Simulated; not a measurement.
## Ga₂Se₃, first-principles data

Ga2Se3:
```cif
data_Ga8Se12
_chemical_formula_sum 'Ga8 Se12'
_space_group_name_H-M_alt 'Cc'
_space_group_IT_number 9
_space_group_name_Hall 'C -2yc'
_cell_length_a 6.65049
_cell_length_b 11.64960
_cell_length_c 6.63711
_cell_angle_alpha 90.000
_cell_angle_beta 108.851
_cell_angle_gamma 90.000
loop_
_atom_site_label
_atom_site_type_symbol
_atom_site_symmetry_multiplicity
_atom_site_Wyckoff_symbol
_atom_site_fract_x
_atom_site_fract_y
_atom_site_fract_z
_atom_site_occupancy
Ga1 Ga 4 a 0.46973 0.74860 0.49502 1
Ga2 Ga 4 a 0.49995 0.08574 0.49881 1
Se1 Se 4 a 0.32887 0.07789 0.11078 1
Se2 Se 4 a 0.37139 0.41761 0.14178 1
Se3 Se 4 a 0.35983 0.73715 0.10602 1
```
(The calculation used a cell of 10 atoms; values per cell refer to that cell.)

Space group Cc (No. 9); conventional cell a = 6.650 Å, b = 11.650 Å, c = 6.637 Å, α = γ = 90.00°, β = 108.85°.

Method: PBEsol (plane waves, PAW). Geometry: relaxed at this level of theory. Other levels are named where they apply.

Cell and energy:

| Property | Result |
|---|---|
| Volume per atom | 24.33 Å³ |
| Density | 5.14 g/cm³ |
| Formation energy from the elements (no fitted shifts) | -0.56 eV/atom |

Electronic structure:

| Item | Result |
|---|---|
| Band gap | 1.08 eV (direct) |
| Valence-band maximum | at Γ |
| Conduction-band minimum | at Γ |
| Electron effective mass | 0.11, 0.14, 0.14 mₑ (principal values) |
| Hole effective mass | 0.11, 0.95, 2.2 mₑ (principal values) |
| Gap with spin–orbit coupling | 1.03 eV |

Mechanics:

| Item | Result |
|---|---|
| Bulk modulus (Birch–Murnaghan fit) | 33.1 GPa |
| Pressure derivative B′ | 6.1 |

Measured values beside these (the calculation is for a static lattice, so differences also hold thermal and zero-point effects unless the basis says static lattice):

| quantity | measured | PBEsol | basis and source |
|---|---|---|---|
| gap (eV) | 2.05 | 1.08 (1.03 with spin–orbit coupling) | compiled measured gap; kind and temperature not stated; temperature not stated; as given in Manish Kothakonda, Aaron D. Kaplan, Eric B. Isaacs et al., ACS Materials Au (2022), arXiv:2208.02841 |

The workflow started from a Materials Project entry (that database holds measured and hypothetical structures alike); the Crystallography Open Database files this formula in space group No. 9, but the cells were not matched. Whether it is the stable phase at ambient conditions was not checked. The cell was relaxed with PBEsol under the symmetry of its start; its stability against distortions is not shown here. The references are the lowest solids computed at this level, not always the standard phases. Spin–orbit coupling is left out wherever it is not named.

Potentials: the later of the program's two PAW sets.
